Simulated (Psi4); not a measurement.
# SVWN5/cc-pVDZ run of C3H6O (acetone)

Aim: the vertical ionisation energy of C3H6O (acetone) at SVWN5/cc-pVDZ, from 2 runs. 

The results are computed with Psi4 1.11.

2 further runs of the same task are left out: 2 set aside as unsound or not needed.

**What was measured.**

NIST CCCBDB quotes, for the gas: dipole moment 2.88 D.

The runs below are set against these values where they give the same quantity.

### Step 1. The structure to begin with

C3H6O: 10 atoms, total charge 0, spin state singlet. SMILES: `CC(C)=O`. The coordinates come from a PBE0-D4/def2-TZVP relaxation.

Bond lengths: C1–C2 1.506 Å, C2–C3 1.506 Å, C2–O4 1.206 Å, C1–H5 1.093 Å, C1–H6 1.094 Å, C1–H7 1.088 Å, C3–H8 1.094 Å, C3–H9 1.088 Å, C3–H10 1.093 Å. Some angles: C1–C2–C3 116.4°, C1–C2–O4 121.8°, C3–C2–O4 121.8°, C2–C1–H5 110.6°, C2–C1–H6 109.7°, C2–C1–H7 110.1°, C2–C3–H8 109.7°, C2–C3–H9 110.1°, C2–C3–H10 110.6°, H5–C1–H6 106.8°.

### Step 2. Energy and forces at SVWN5/cc-pVDZ

calc.inp reads:

```
memory 1600 mb

molecule geom {
  0 1
  C     -1.44280590     1.59436193    -1.14422917
  C      0.94108361     0.08825021    -0.75702429
  C      0.99229519    -1.63688077     1.50630069
  O      2.71175699     0.25473508    -2.18093292
  H     -3.09404858     0.35243392    -1.15518958
  H     -1.69791892     2.91169001     0.42896783
  H     -1.33754815     2.64448274    -2.90942234
  H     -0.44200694    -3.11067817     1.29181678
  H      2.84725035    -2.50502095     1.69281666
  H      0.52175338    -0.59337400     3.22651839
  units bohr
  symmetry c1
}

set globals {
  basis                cc-pVDZ
  puream               true
  e_convergence        1e-09
  d_convergence        1e-08
  scf_type             pk
  dft_radial_points    99
  dft_spherical_points 590
}

e_tot, wfn = gradient('scf', dft_functional={"name": "SVWN5", "x_functionals": {"LDA_X": {}}, "c_functionals": {"LDA_C_VWN": {}}}, return_wfn=True)
```

Launch:

```console
psi4 -n 1 calc.inp calc.out
```

calc.out:

```text
[...]
  Running in c1 symmetry.
[...]
  Nuclear repulsion =  119.918713671535627
[...]
  Multiplicity = 1
[...]
  Nalpha       = 16
  Nbeta        = 16
[...]
    Number of basis functions: 86
[...]
   @RKS iter   1:  -191.01805164676409    3.93408e-03   1.12538e-02 ADIIS/DIIS
[...]
   @RKS iter  11:  -191.50085081849974   -2.21689e-12   4.30316e-09 DIIS
[...]
    Orbital Energies [Eh]
    ---------------------
    Doubly Occupied:
       1A    -18.592754     2A     -9.864712     3A     -9.781202
       4A     -9.781176     5A     -0.947677     6A     -0.695874
       7A     -0.639371     8A     -0.472046     9A     -0.416816
      10A     -0.411899    11A     -0.398329    12A     -0.356374
      13A     -0.345207    14A     -0.332011    15A     -0.312523
      16A     -0.197901
[...]
  @RKS Final Energy:  -191.50085081849974
   => Energetics <=
    Nuclear Repulsion Energy =            119.9187136715356274
    One-Electron Energy =                -498.3795545812846512
    Two-Electron Energy =                 212.3610782128646690
    DFT Exchange-Correlation Energy =     -25.4010881216153805
    Empirical Dispersion Energy =           0.0000000000000000
    VV10 Nonlocal Energy =                  0.0000000000000000
    Total Energy =                       -191.5008508184997424
[...]
 Multipole Moments:
 ------------------------------------------------------------------------------------
     Multipole            Electronic (a.u.)      Nuclear  (a.u.)        Total (a.u.)
 ------------------------------------------------------------------------------------
 L = 1.  Multiply by 2.5417464519 to convert [e a0] to [Debye]
 Dipole X            :          3.1285341           -3.9445644           -0.8160303
 Dipole Y            :          0.2936589           -0.3701609           -0.0765020
 Dipole Z            :         -2.5161903            3.1726176            0.6564274
 Magnitude           :                                                    1.0500738
[...]
  -Total Gradient:
     Atom            X                  Y                   Z
    ------   -----------------  -----------------  -----------------
       1       -0.010774857060     0.008077682299    -0.002642337335
       2        0.012332420149     0.001158689721    -0.009932015447
       3        0.001283566118    -0.008999645075     0.010300640549
       4       -0.013668751285    -0.001279481237     0.010993647694
       5        0.010059928236     0.007107411385    -0.000408205084
       6        0.001922615590    -0.007559296895    -0.009381340849
       7       -0.001519877023    -0.006193779086     0.010840032286
       8        0.008667641175     0.008545164249     0.000858212153
       9       -0.011580092679     0.004993032918    -0.000315837919
      10        0.003277668936    -0.005849751001    -0.010313002766
[...]
```

Wall time 18 s (1 thread of Intel Xeon Platinum 8488C (Sapphire Rapids), shared host); peak memory 0.69 GiB.

### Step 3. The doublet cation at the same level

c3h6o.xyz reads:

```xyz
10
C3H6O
C     -0.763500     0.843700    -0.605500
C      0.498000     0.046700    -0.400600
C      0.525100    -0.866200     0.797100
O      1.435000     0.134800    -1.154100
H     -1.637300     0.186500    -0.611300
H     -0.898500     1.540800     0.227000
H     -0.707800     1.399400    -1.539600
H     -0.233900    -1.646100     0.683600
H      1.506700    -1.325600     0.895800
H      0.276100    -0.314000     1.707400
```

run.py reads:

```python
import psi4

psi4.set_memory('1600 MB')
psi4.set_num_threads(1)
psi4.core.set_output_file('psi4.out', False)

with open('c3h6o.xyz') as f:
    atoms = ''.join(f.readlines()[2:])
geom = psi4.geometry('1 2\n' + atoms + 'symmetry c1\nno_reorient\nno_com')

options = {'basis': 'cc-pVDZ', 'reference': 'uks', 'puream': True, 'e_convergence': 1e-09, 'd_convergence': 1e-08, 'scf_type': 'pk', 'dft_radial_points': 99, 'dft_spherical_points': 590, 'maxiter': 200}
psi4.set_options(options)

E, wfn = psi4.gradient('scf', dft_functional={"name": "SVWN5", "x_functionals": {"LDA_X": {}}, "c_functionals": {"LDA_C_VWN": {}}}, molecule=geom, return_wfn=True)
psi4.oeprop(wfn, 'LOWDIN_CHARGES', 'DIPOLE', 'WIBERG_LOWDIN_INDICES', title='SCF')
print('gradient / Eh bohr^-1')
print(E.np.round(6))
print(f'energy = {wfn.energy():.10f} Eh')
```

Launch:

```console
python run.py
```

psi4.out, cut to the lines that bear on the results:

```text
[...]
  Running in c1 symmetry.
[...]
  Nuclear repulsion =  119.918713603368218
[...]
  Multiplicity = 2
[...]
  Nalpha       = 16
  Nbeta        = 15
[...]
    Number of basis functions: 86
[...]
   @UKS iter   1:  -190.77892234082873    2.43063e-01   9.90083e-03 ADIIS/DIIS
[...]
   @UKS iter  14:  -191.15254872706112   -7.67386e-13   1.01878e-09 DIIS
[...]
   @S^2 Observed:                7.528666635E-01
[...]
  @UKS Final Energy:  -191.15254872706112
   => Energetics <=
    Nuclear Repulsion Energy =            119.9187136033682179
    One-Electron Energy =                -489.4535891115767186
    Two-Electron Energy =                 203.4050332013458160
    DFT Exchange-Correlation Energy =     -25.0227064201983964
    Empirical Dispersion Energy =           0.0000000000000000
    VV10 Nonlocal Energy =                  0.0000000000000000
    Total Energy =                       -191.1525487270611166
[...]
  -Total Gradient:
     Atom            X                  Y                   Z
    ------   -----------------  -----------------  -----------------
       1       -0.006028161833    -0.002913939659     0.010100521652
       2        0.010021401760     0.000933392173    -0.008077331257
       3       -0.011351878171     0.001265033536     0.003913546450
       4        0.003883917111     0.000371802406    -0.003124111228
       5        0.006544153765     0.013385535840    -0.000730857075
       6       -0.003995414746    -0.006941321199    -0.012914333822
       7       -0.001267982782    -0.006815645881     0.011577399471
       8        0.010942955132     0.007575895226     0.007323482164
       9       -0.012314319282     0.005569469682    -0.000663095180
      10        0.003565605802    -0.012430193336    -0.007405438793
[...]
 Multipole Moments:
 ------------------------------------------------------------------------------------
     Multipole            Electronic (a.u.)      Nuclear  (a.u.)        Total (a.u.)
 ------------------------------------------------------------------------------------
 L = 1.  Multiply by 2.5417464519 to convert [e a0] to [Debye]
 Dipole X            :        -21.4811148           21.4349745           -0.0461403
 Dipole Y            :         -2.0159701            2.0118024           -0.0041677
 Dipole Z            :         17.2789012          -17.2416722            0.0372290
 Magnitude           :                                                    0.0594331
[...]
```

The script printed:

```text
gradient / Eh bohr^-1
[[-0.006028 -0.002914  0.010101]
 [ 0.010021  0.000933 -0.008077]
 [-0.011352  0.001265  0.003914]
 [ 0.003884  0.000372 -0.003124]
 [ 0.006544  0.013386 -0.000731]
 [-0.003995 -0.006941 -0.012914]
 [-0.001268 -0.006816  0.011577]
 [ 0.010943  0.007576  0.007323]
 [-0.012314  0.005569 -0.000663]
 [ 0.003566 -0.01243  -0.007405]]
energy = -191.1525487271 Eh
```

It took 29 s on 1 thread of Intel Xeon Platinum 8488C (Sapphire Rapids), shared host; peak memory 0.69 GiB.

### Step 4. Results

At SVWN5/cc-pVDZ:

```
                                          quantity          value
                       singlet C3H6O: total energy  -191.50085 Eh
                      singlet C3H6O: dipole moment         2.67 D
                        singlet C3H6O: HOMO energy       -5.39 eV
                        singlet C3H6O: LUMO energy       -1.39 eV
                      singlet C3H6O: HOMO–LUMO gap        3.99 eV
           singlet C3H6O: largest force on an atom     0.904 eV/Å
                      doublet cation: total energy  -191.15255 Eh
doublet cation: HOMO energy (highest over α and β)      -14.77 eV
 doublet cation: LUMO energy (lowest over α and β)      -13.50 eV
                              doublet cation: ⟨S²⟩          0.753
          doublet cation: largest force on an atom     0.781 eV/Å
vertical ionisation energy (to the doublet cation)       9.478 eV
```

What this shows: Removing an electron at fixed nuclei costs 9.48 eV (914 kJ/mol). The largest force (singlet C3H6O) is 0.90 eV/Å: the shape isn't a stationary point for this species at this level. −ε(HOMO) before ionisation, 5.39 eV, is 4.09 eV below this ionisation energy. At SVWN5/cc-pVDZ: The measured dipole moment is 2.88 D (NIST CCCBDB); the computed value is 0.21 D (7 %) too low.
